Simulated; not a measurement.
# CH3 (doublet): one geometry, many settings at distance C1–H3 = 1.713 Å

Aim: run CH3 (doublet) at one geometry under a spread of methods and options, and see what each costs and gives.

The runs use an electronic-structure code, Gaussian basis; the settings change from run to run.

14 further runs of the same task are left out: 11 that didn't finish, 3 set aside as unsound or not needed.

## 1. The geometry

The geometry derives from a PBE0/def2-TZVP stationary point (not a proven minimum). One bond is set to the value named and the two fragments are kept rigid.

4 atoms, charge 0, spin multiplicity 2.

Atoms are counted from 1 here; the program's logs count them from 0.

Bond lengths: C1–H2 1.080 Å, C1–H4 1.080 Å. Angles: H2–C1–H4 120.0°.

## 2. MP2 on UHF/6-31G

Input file in.yaml:

```yaml
crystal:
  periodic: [false, false, false]
  atoms:
    - {symbol: C, position_ang: [0.021693, -0.036472, 0.000107]}
    - {symbol: H, position_ang: [1.101624, -0.022446, -0.000214]}
    - {symbol: H, position_ang: [-0.854000, 1.435775, -0.004229]}
    - {symbol: H, position_ang: [-0.506125, -0.978728, 0.003162]}
basis:
  gaussian: {orbitals: 6-31G}
magnetization: {spin_polarized: true, initial_magnetization: 1}
correlation: {method: mp2, electrons: valence}
accuracy: high
```

Run with:

```
$ dft run in.yaml --threads 1 --pin off --events-out ev --progress --plain --max-ram 2393MiB
```

What it wrote:

```text
Functional definition: HF
  name "HF"
  cite "Fock, Z. Phys. 61, 126 (1930) doi:10.1007/BF01340294"
  parent pbe
  exchange = exact_x
  correlation = 0
349 factors; integrals over basis functions are off by at most 1.3e-8 eV
mean field evaluation 1: about -1072.5440 eV, gradient 7.9e0 eV
mean field evaluation 2: about -1072.5418 eV, gradient 7.9e0 eV
mean field evaluation 4: about -1073.1172 eV, gradient 1.5e0 eV
mean field evaluation 8: about -1073.2361 eV, gradient 2.3e0 eV
mean field evaluation 16: about -1073.4238 eV, gradient 5.0e-7 eV
mean field -1073.42375643 eV, -39.4475954560 hartree, gradient 1.1e-8 eV, S^2 1.111181; 0 other end points of the search recorded, 0 dependent functions left out
1 core orbitals not correlated: weight in the atoms' cores, before any rotation towards them, 1.000 or more for the frozen orbitals, at most 0.000 for the correlated occupied ones
reference -1073.42375643 eV, -39.4475954560 hartree; 4, 3 occupied and 10, 11 virtual orbitals, 349 factors
second order -1.88869982 eV of doubles, -0.00000000 eV of singles
Total energy: -1075.31245625 eV, -39.5170038944 hartree
```

Run time: 0.09 s. Hardware: 1 thread of Arm Neoverse V1, shared host.

From the report: ⟨S²⟩ of the determinant 1.111 (pure doublet: 0.75).

## 3. CCSD(T) on UHF/def2-mTZVP

in.yaml, as its differences from that of step 2:

```diff
@@ -8,5 +8,4 @@
 basis:
-  gaussian: {orbitals: 6-31G}
+  gaussian: {orbitals: def2-mTZVP}
 magnetization: {spin_polarized: true, initial_magnetization: 1}
-correlation: {method: mp2, electrons: valence}
-accuracy: high
+correlation: {method: ccsd_t, electrons: all}
```

Same command.

What it wrote, shortened:

```text
Functional definition: HF
  name "HF"
  cite "Fock, Z. Phys. 61, 126 (1930) doi:10.1007/BF01340294"
  parent pbe
[...]
284 factors; integrals over basis functions are off by at most 1.1e-3 eV
[...]
mean field -1074.03932426 eV, -39.4702171564 hartree, gradient 2.7e-6 eV, S^2 1.102541; 1 other end points of the search recorded, 0 dependent functions left out
determinant -1074.03932426 eV, -39.4702171564 hartree, with singles and doubles -1078.36620739 eV, -39.6292271789 hartree
determinant -1070.91989329 eV, -39.3555801828 hartree, with singles and doubles -1074.97125931 eV, -39.5044651378 hartree
reference -1074.03932426 eV, -39.4702171564 hartree; 5, 4 occupied and 23, 24 virtual orbitals, 284 factors
second order -3.31745615 eV of doubles, -0.00000000 eV of singles
cycle   1  -4.32790085 eV  change   -1.0e-3 eV  update   3.0e-3
[...]
cycle  10  -4.33530436 eV  change   -8.4e-6 eV  update   1.7e-6
perturbative correction -0.12274694 eV, -0.0045108669 hartree
Total energy: -1078.49737556 eV, -39.6340475201 hartree
```

Run time: 0.84 s. Hardware: 1 thread of Arm Neoverse V1, shared host.

From the report: ⟨S²⟩ of the determinant 1.103 (pure doublet: 0.75); correlation -4.4581 eV; T1 0.061; largest double amplitude 0.14.

## 4. NEVPT2(7,4)/def2-mTZVP

in.yaml, as its differences from that of step 3:

```diff
@@ -9,3 +9,5 @@
   gaussian: {orbitals: def2-mTZVP}
-magnetization: {spin_polarized: true, initial_magnetization: 1}
-correlation: {method: ccsd_t, electrons: all}
+magnetization: {spin_polarized: false, initial_magnetization: 1}
+correlation: {method: sc_nevpt2, electrons: outside_noble_gas, active_space: {window: {electrons: 7, orbitals: 4}, states: [{multiplicity: 2, weights: [0.5, 0.5, 1, 1]}], root: 1}}
+accuracy: high
+output: {forces: true}
```

Same command.

What it wrote, shortened:

```text
Functional definition: HF
  name "HF"
  cite "Fock, Z. Phys. 61, 126 (1930) doi:10.1007/BF01340294"
  parent pbe
[...]
544 factors; integrals over basis functions are off by at most 9.1e-9 eV
[...]
mean field -1073.60816372 eV, -39.4543722991 hartree, gradient 2.6e-8 eV, S^2 0.750000; 0 other end points of the search recorded, 0 dependent functions left out
reference -1073.60816372 eV, -39.4543722991 hartree; 5, 4 occupied and 23, 24 virtual orbitals, 544 factors
state -1073.52626629 eV, -39.4513626240 hartree
state -1067.82505771 eV, -39.2418470729 hartree
state -1065.70424051 eV, -39.1639084784 hartree
state -1058.19088430 eV, -38.8877977306 hartree
state -1073.52626629 eV, -39.4513626240 hartree; corrected -1076.53155095 eV, -39.5618047980 hartree
state -1067.82505771 eV, -39.2418470729 hartree; corrected -1071.47510140 eV, -39.3759837044 hartree
state -1065.70424051 eV, -39.1639084784 hartree; corrected -1069.05531820 eV, -39.2870583121 hartree
state -1058.19088430 eV, -38.8877977306 hartree; corrected -1062.65821637 eV, -39.0519691560 hartree
[...]
Total energy: -1071.47510140 eV, -39.3759837044 hartree
Atom 0 at     0.021693    -0.036472     0.000107 Å, force     1.117697    -1.879111     0.005534 eV/Å
Atom 1 at     1.101624    -0.022446    -0.000214 Å, force    -0.217306     2.396557    -0.007369 eV/Å
Atom 2 at    -0.854000     1.435775    -0.004229 Å, force     1.101791    -1.852369     0.005456 eV/Å
Atom 3 at    -0.506125    -0.978728     0.003162 Å, force    -2.002182     1.334923    -0.003621 eV/Å
Dipole moment:    -0.152866     0.257004    -0.000757 e Å
```

Run time: 0.39 s. Hardware: 1 thread of Arm Neoverse V1, shared host.


## 5. BCCD on UHF/6-31G

Input file in.yaml:

```yaml
crystal:
  periodic: [false, false, false]
  atoms:
    - {symbol: C, position_ang: [0.021693, -0.036472, 0.000107]}
    - {symbol: H, position_ang: [1.101624, -0.022446, -0.000214]}
    - {symbol: H, position_ang: [-0.854000, 1.435775, -0.004229]}
    - {symbol: H, position_ang: [-0.506125, -0.978728, 0.003162]}
basis:
  gaussian: {orbitals: 6-31G}
magnetization: {spin_polarized: true, initial_magnetization: 1}
hamiltonian: {pseudopotentials: {relativity: scalar}}
correlation: {method: bccd, electrons: all}
output: {forces: true}
```

Same command.

What it wrote, shortened:

```text
Functional definition: HF
  name "HF"
  cite "Fock, Z. Phys. 61, 126 (1930) doi:10.1007/BF01340294"
  parent pbe
[...]
223 factors; integrals over basis functions are off by at most 2.9e-4 eV
[...]
mean field -1073.80771564 eV, -39.4617056967 hartree, gradient 2.4e-6 eV, S^2 1.111572; 2 other end points of the search recorded, 0 dependent functions left out
determinant -1073.80771564 eV, -39.4617056967 hartree, with singles and doubles -1076.65052660 eV, -39.5661770726 hartree
determinant -1070.46166564 eV, -39.3387406274 hartree, with singles and doubles -1072.92082752 eV, -39.4291131595 hartree
reference -1073.80771564 eV, -39.4617056967 hartree; 5, 4 occupied and 10, 11 virtual orbitals, 223 factors
second order -1.91875815 eV of doubles, -0.00000000 eV of singles
cycle   1  -2.90075324 eV  change   -5.8e-2 eV  update   3.0e-2
[...]
cycle  12  -2.85500365 eV  change   -8.7e-7 eV  update   1.0e-6
[...]
Total energy: -1076.66271929 eV, -39.5666251456 hartree
Relativity: scalar
Atom 0 at     0.021693    -0.036472     0.000107 Å, force    -1.863839     3.133550    -0.009229 eV/Å
Atom 1 at     1.101624    -0.022446    -0.000214 Å, force     0.336590     0.527333    -0.001720 eV/Å
Atom 2 at    -0.854000     1.435775    -0.004229 Å, force     2.151297    -3.616834     0.010652 eV/Å
Atom 3 at    -0.506125    -0.978728     0.003162 Å, force    -0.624048    -0.044049     0.000297 eV/Å
Dipole moment:     0.049279    -0.082850     0.000244 e Å
```

Run time: 0.54 s. Hardware: 1 thread of Arm Neoverse V1, shared host.

From the report: ⟨S²⟩ of the determinant 1.112 (pure doublet: 0.75); correlation -2.8550 eV; largest double amplitude 0.18.

## 6. CCSDT/6-31G

in.yaml, as its differences from that of step 5:

```diff
@@ -9,5 +9,6 @@
   gaussian: {orbitals: 6-31G}
-magnetization: {spin_polarized: true, initial_magnetization: 1}
-hamiltonian: {pseudopotentials: {relativity: scalar}}
-correlation: {method: bccd, electrons: all}
+magnetization: {spin_polarized: false, initial_magnetization: 1}
+hamiltonian: {xc: {name: PBE}}
+correlation: {method: ccsdt, electrons: all}
+scf: {lower_state_search: full}
 output: {forces: true}
```

Same command.

What it wrote, shortened:

```text
Functional definition: PBE
  name "PBE"
  cite "Perdew, Burke & Ernzerhof, Phys. Rev. Lett. 77, 3865 (1996) doi:10.1103/PhysRevLett.77.3865"
  parent pbe
[...]
342 factors; integrals over basis functions are off by at most 8.5e-8 eV
[...]
mean field -1079.42298716 eV, -39.6680631190 hartree, gradient 4.1e-7 eV, S^2 0.750000; 3 other end points of the search recorded, 0 dependent functions left out
[...]
reference -1072.87060728 eV, -39.4272675998 hartree; 5, 4 occupied and 10, 11 virtual orbitals, 342 factors
second order -2.51044445 eV of doubles, -0.16335779 eV of singles
cycle   1  -3.06289680 eV  change   -3.9e-1 eV  update   6.9e-2
[...]
cycle  15  -3.48666667 eV  change   -3.0e-7 eV  update   3.3e-7
[...]
Total energy: -1076.35727395 eV, -39.5554002364 hartree
Atom 0 at     0.021693    -0.036472     0.000107 Å, force    -1.832084     3.080162    -0.009072 eV/Å
Atom 1 at     1.101624    -0.022446    -0.000214 Å, force     0.388426     0.528683    -0.001738 eV/Å
Atom 2 at    -0.854000     1.435775    -0.004229 Å, force     2.093636    -3.519892     0.010367 eV/Å
Atom 3 at    -0.506125    -0.978728     0.003162 Å, force    -0.649978    -0.088954     0.000443 eV/Å
Dipole moment:     0.051689    -0.086902     0.000256 e Å
```

It took 3 s on 1 thread of Arm Neoverse V1, shared host.

From the report: correlation -3.4867 eV; T1 0.025; largest double amplitude 0.19. The orbitals are Kohn-Sham ones, so correlation energy and T1 don't compare with those on Hartree-Fock orbitals.

## 7. The runs in one table

Where basis and cores are those of an earlier FCI/6-31G run (-1076.3314 eV), and the state is the same kind, the miss against it is given.

```tsv
level	correlated	functions	energy (eV)	from FCI (meV)	time
MP2 on UHF/6-31G	valence	15	-1075.3125	1018.9	0.09 s
CCSD(T) on UHF/def2-mTZVP	all	28	-1078.4974		0.84 s
NEVPT2(7,4)/def2-mTZVP (excited root 1 of an average)	outside noble gas	28	-1071.4751		0.39 s
BCCD on UHF/6-31G (relativity set)	all	15	-1076.6627		0.54 s
CCSDT/6-31G (on PBE orbitals)	all	15	-1076.3573		3 s
```

## 8. Results

| quantity | value |
| --- | --- |
| runs | 5 |
| quickest | MP2 on UHF/6-31G, 0.09 s |
| slowest | CCSDT/6-31G (on PBE orbitals), 3 s |

In words: Total energies in different bases, with other cores or another treatment of relativity can't be set against each other. CCSDT/6-31G (on PBE orbitals) took 33 times as long as MP2 on UHF/6-31G; the jobs differ in more than the method.
